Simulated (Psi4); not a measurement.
# TPSS/def2-SVP run of C5H6 (2-methyl-1-buten-3-yne)

Aim: the energy change on altering one bond length of C5H6 (2-methyl-1-buten-3-yne) at TPSS/def2-SVP, from 2 runs. Input form: a QCSchema input.

The results are computed with Psi4 1.11.

2 further runs of the same task are left out: 2 set aside as unsound or not needed.

**The experiment to reproduce.**

NIST CCCBDB quotes, for the gas: dipole moment 0.51 D.

The results are compared with them further down.

## 1. The molecule

The species is C5H6 (11 atoms), meant as a singlet with charge 0. As SMILES, `C#CC(=C)C`. Geometry: relaxed at PBE0-D4/def2-TZVP.

Bond lengths: C1–C2 1.203 Å, C2–C3 1.426 Å, C3–C4 1.335 Å, C3–C5 1.500 Å, C1–H6 1.064 Å, C4–H7 1.084 Å, C4–H8 1.082 Å, C5–H9 1.093 Å, C5–H10 1.093 Å, C5–H11 1.090 Å. Some angles: C1–C2–C3 177.6°, C2–C3–C4 120.8°, C2–C3–C5 116.1°, C4–C3–C5 123.1°, C2–C1–H6 179.2°, C3–C4–H7 120.7°, C3–C4–H8 121.4°, C3–C5–H9 110.6°, C3–C5–H10 110.6°, C3–C5–H11 110.8°.

## 2. A single-point energy at TPSS/def2-SVP

job.json reads:

```json
{
 "schema_name": "qcschema_input",
 "schema_version": 1,
 "molecule": {
  "schema_name": "qcschema_molecule",
  "schema_version": 2,
  "symbols": ["C", "C", "C", "C", "C", "H", "H", "H", "H", "H", "H"],
  "geometry": [-2.54187061, 3.33650045, 1.93432366, -1.48664754, 1.57981104, 0.95034327, -0.13795001, -0.44956585, -0.19936611, -1.35757925, -2.47459636, -1.07884464, 2.67679706, -0.15155604, -0.34563091, -3.50147354, 4.87681621, 2.80076309, -0.3305131, -4.01623493, -1.95246503, -3.39262531, -2.63390027, -0.9459969, 3.48200936, 0.07596699, 1.54296138, 3.17228325, 1.54012679, -1.42182994, 3.54153573, -1.79108242, -1.24551849],
  "molecular_charge": 0,
  "molecular_multiplicity": 1,
  "fix_symmetry": "c1",
  "fix_com": true,
  "fix_orientation": true
 },
 "driver": "energy",
 "model": {
  "method": "tpss",
  "basis": "def2-SVP"
 },
 "keywords": {
  "puream": true,
  "e_convergence": 1e-09,
  "d_convergence": 1e-08,
  "scf_type": "pk",
  "dft_radial_points": 99,
  "dft_spherical_points": 590,
  "scf_properties": ["WIBERG_LOWDIN_INDICES", "DIPOLE", "MULLIKEN_CHARGES"]
 }
}
```

Run with:

```sh
$ psi4 --qcschema job.json -n 1 --memory 1600MB
```

stdout:

```text
[...]
  Running in c1 symmetry.
[...]
  Nuclear repulsion =  143.477209800662166
[...]
  Multiplicity = 1
[...]
  Nalpha       = 18
  Nbeta        = 18
[...]
    Number of basis functions: 100
[...]
   @RKS iter   1:  -193.49219017978038   -2.18291e-01   8.65842e-03 ADIIS/DIIS
[...]
   @RKS iter  12:  -193.94907568882593   -1.67120e-11   8.29606e-09 DIIS
[...]
    Orbital Energies [Eh]
    ---------------------
    Doubly Occupied:
       1A    -10.025844     2A    -10.006681     3A    -10.002816
       4A     -9.997511     5A     -9.995188     6A     -0.757489
       7A     -0.671394     8A     -0.636756     9A     -0.552292
      10A     -0.472245    11A     -0.437511    12A     -0.402000
      13A     -0.385722    14A     -0.349605    15A     -0.333084
      16A     -0.286850    17A     -0.245024    18A     -0.214678
[...]
  @RKS Final Energy:  -193.94907568882593
   => Energetics <=
    Nuclear Repulsion Energy =            143.4772098006621661
    One-Electron Energy =                -543.1752314064056009
    Two-Electron Energy =                 235.0663242906925916
    DFT Exchange-Correlation Energy =     -29.3173783737751172
    Empirical Dispersion Energy =           0.0000000000000000
    VV10 Nonlocal Energy =                  0.0000000000000000
    Total Energy =                       -193.9490756888259284
[...]
 Multipole Moments:
 ------------------------------------------------------------------------------------
     Multipole            Electronic (a.u.)      Nuclear  (a.u.)        Total (a.u.)
 ------------------------------------------------------------------------------------
 L = 1.  Multiply by 2.5417464519 to convert [e a0] to [Debye]
 Dipole X            :         14.2916733          -14.1122857            0.1793876
 Dipole Y            :         -9.1467219            9.0952518           -0.0514701
 Dipole Z            :         -6.3874119            6.3428657           -0.0445462
 Magnitude           :                                                    0.1918683
[...]
  Mulliken Charges: (a.u.)
   Center  Symbol    Alpha    Beta     Spin     Total
       1     C     3.20610  3.20610  0.00000 -0.41219
       2     C     2.81807  2.81807  0.00000  0.36385
       3     C     3.10834  3.10834  0.00000 -0.21668
       4     C     2.99614  2.99614  0.00000  0.00773
       5     C     2.94899  2.94899  0.00000  0.10202
       6     H     0.49043  0.49043  0.00000  0.01915
       7     H     0.48869  0.48869  0.00000  0.02263
       8     H     0.48523  0.48523  0.00000  0.02955
       9     H     0.48217  0.48217  0.00000  0.03567
      10     H     0.48214  0.48214  0.00000  0.03572
      11     H     0.49372  0.49372  0.00000  0.01256
[...]
```

The result, in JSON:

```text
{
 "driver": "energy",
 "model": {
  "method": "tpss",
  "basis": "def2-SVP"
 },
 "success": true,
 "return_result": -193.94907568882593,
 "properties": {
  "calcinfo_nbasis": 100,
  "calcinfo_nmo": 100,
  "calcinfo_nalpha": 18,
  "calcinfo_nbeta": 18,
  "calcinfo_natom": 11,
  "nuclear_repulsion_energy": 143.47720980066217,
  "return_energy": -193.94907568882593,
  "scf_one_electron_energy": -543.1752314064056,
  "scf_two_electron_energy": 235.0663242906926,
  "scf_xc_energy": -29.317378373775117,
  "scf_dipole_moment": [0.1793875621056067, -0.05147005345395783, -0.044546191933138246],
  "scf_total_energy": -193.94907568882593,
  "scf_iterations": 12
 }
}
```

Wall time 59 s (1 thread of Intel Xeon Platinum 8488C (Sapphire Rapids), shared host); peak memory 0.79 GiB.

## 3. The distorted shape: energy and forces at TPSS/def2-SVP

c5h6.json reads:

```json
{
 "schema_name": "qcschema_input",
 "schema_version": 1,
 "molecule": {
  "schema_name": "qcschema_molecule",
  "schema_version": 2,
  "symbols": ["C", "C", "C", "C", "C", "H", "H", "H", "H", "H", "H"],
  "geometry": [-3.21618725, 4.35114165, 2.50915189, -2.16096418, 2.59445224, 1.5251715, -0.13795001, -0.44956585, -0.19936611, -1.35757925, -2.47459636, -1.07884464, 2.67679706, -0.15155604, -0.34563091, -4.17579018, 5.89145741, 3.37559132, -0.3305131, -4.01623493, -1.95246503, -3.39262531, -2.63390027, -0.9459969, 3.48200936, 0.07596699, 1.54296138, 3.17228325, 1.54012679, -1.42182994, 3.54153573, -1.79108242, -1.24551849],
  "molecular_charge": 0,
  "molecular_multiplicity": 1,
  "fix_symmetry": "c1",
  "fix_com": true,
  "fix_orientation": true
 },
 "driver": "gradient",
 "model": {
  "method": "tpss",
  "basis": "def2-SVP"
 },
 "keywords": {
  "puream": true,
  "e_convergence": 1e-09,
  "d_convergence": 1e-08,
  "scf_type": "pk",
  "dft_radial_points": 99,
  "dft_spherical_points": 590,
  "scf_properties": ["LOWDIN_CHARGES", "DIPOLE", "MULLIKEN_CHARGES"]
 }
}
```

Run with:

```sh
$ psi4 --qcschema c5h6.json -n 1 --memory 1600MB
```

stdout (excerpt; [...] marks lines left out):

```text
[...]
  Running in c1 symmetry.
[...]
  Nuclear repulsion =  130.721473181229896
[...]
  Multiplicity = 1
[...]
  Nalpha       = 18
  Nbeta        = 18
[...]
    Number of basis functions: 100
[...]
   @RKS iter   1:  -193.35955341217243   -5.16677e-01   9.15727e-03 DIIS/ADIIS
[...]
   @RKS iter  12:  -193.84221655205974   -7.42943e-11   8.55516e-09 DIIS
[...]
    Orbital Energies [Eh]
    ---------------------
    Doubly Occupied:
       1A    -10.080741     2A    -10.025958     3A    -10.020047
       4A    -10.006060     5A     -9.983073     6A     -0.744510
       7A     -0.658154     8A     -0.649204     9A     -0.502163
      10A     -0.471794    11A     -0.432154    12A     -0.405558
      13A     -0.393867    14A     -0.353270    15A     -0.309189
      16A     -0.257125    17A     -0.236113    18A     -0.231897
[...]
  @RKS Final Energy:  -193.84221655205974
   => Energetics <=
    Nuclear Repulsion Energy =            130.7214731812298965
    One-Electron Energy =                -517.6012614990020211
    Two-Electron Energy =                 222.1619093261171258
    DFT Exchange-Correlation Energy =     -29.1243375604047472
    Empirical Dispersion Energy =           0.0000000000000000
    VV10 Nonlocal Energy =                  0.0000000000000000
    Total Energy =                       -193.8422165520597389
[...]
 Multipole Moments:
[...]
  -Total Gradient:
     Atom            X                  Y                   Z
    ------   -----------------  -----------------  -----------------
       1        0.013256787743    -0.021715943060    -0.012187786709
       2       -0.061810852050     0.095706884487     0.054047225593
       3        0.017820224209    -0.031797230163    -0.017682049473
       4        0.018866614381    -0.022075638560    -0.012942698603
       5        0.012299565206    -0.021295087921    -0.011974298506
       6        0.004551740187    -0.007359401069    -0.004133956957
       7       -0.007006730789     0.004839564938     0.003132248570
       8        0.008593375754     0.002665421966     0.000424485920
       9       -0.004236738901    -0.000786873553    -0.006804923518
      10       -0.003135209801    -0.006296935316     0.004186889007
      11        0.000801528641     0.008115611366     0.003935038315
[...]
```

Run time: 63 s. Hardware: 1 thread of Intel Xeon Platinum 8488C (Sapphire Rapids), shared host; peak memory 0.82 GiB.

## 4. Outcome

At TPSS/def2-SVP:

| quantity | value |
| --- | --- |
| first shape: total energy | -193.94908 Eh |
| first shape: dipole moment | 0.49 D |
| first shape: HOMO energy | -5.84 eV |
| first shape: LUMO energy | -1.32 eV |
| first shape: HOMO–LUMO gap | 4.52 eV |
| distorted shape: total energy | -193.84222 Eh |
| distorted shape: dipole moment | 2.11 D |
| distorted shape: HOMO energy | -6.31 eV |
| distorted shape: LUMO energy | -2.24 eV |
| distorted shape: HOMO–LUMO gap | 4.07 eV |
| distorted shape: largest force on an atom | 6.484 eV/Å |
| energy change with the C2–C3 bond stretched from 1.426 to 2.139 Å | 2.908 eV |

With the C2–C3 bond stretched from 1.426 to 2.139 Å the energy rises by 2.91 eV (67 kcal/mol). The first shape isn't relaxed at this level, so the change isn't measured from a minimum. Mulliken charges (first shape) run from -0.41 on C1 to +0.36 on C2. The measured dipole moment is 0.51 D (NIST CCCBDB); the computed value is 0.02 D (4 %) too low. Mulliken charges (distorted shape) run from -0.34 on C1 to +0.14 on C2.
